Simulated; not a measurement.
According to the unnamed program at the PBEsol level (PAW), Cd in the hcp (Mg type) structure (P6_3/mmc) relaxes to a = 2.969 Å, c = 5.469 Å. Cd has 12 nearest neighbours from 2.97 Å (anticuboctahedral).

Electronic character: metallic (no gap).

An equation-of-state fit gives a bulk modulus of 580 kbar. The relaxed-ion elastic constants in GPa are C11 = 107, C12 = 50.9, C13 = 45.6, C33 = 57.9, C44 = 14.8. The elastic constants imply a Debye temperature near 177 K.

Measured, for comparison: V (Å³/atom) 21.01 [static lattice; 0 K; as given in K. Lejaeghere, V. Van Speybroeck, G. Van Oost et al., Critical reviews in solid state and materials sciences (2013), arXiv:1204.2733] against 20.87; B₀ (GPa) 53.8 [static lattice; 0 K; as given in Vázquez-Parga, Fernández-Martínez, Viñes, J. Chem. Theory Comput. (2023), doi:10.1021/acs.jctc.3c00612] against 58.0; C11 (GPa) 114 [temperature not stated; as given in Daniel N. Blaschke, Materials (2019), arXiv:1902.02451] against 107. The calculation is for a static lattice.

The cell was relaxed with PBEsol under the symmetry of its start. As this level gives no gap, shear constants depend on the k-mesh and smearing (Fermi–Dirac, 0.1 eV here). Axis ratios of metals converge slowly with the k-mesh, so a and c are less sure than the volume. On the denser mesh and wider smearing of the elastic run this cell carries a stress of 0.4 GPa. Spin–orbit coupling is left out wherever it is not named.

Potentials: the later of the program's two PAW sets.
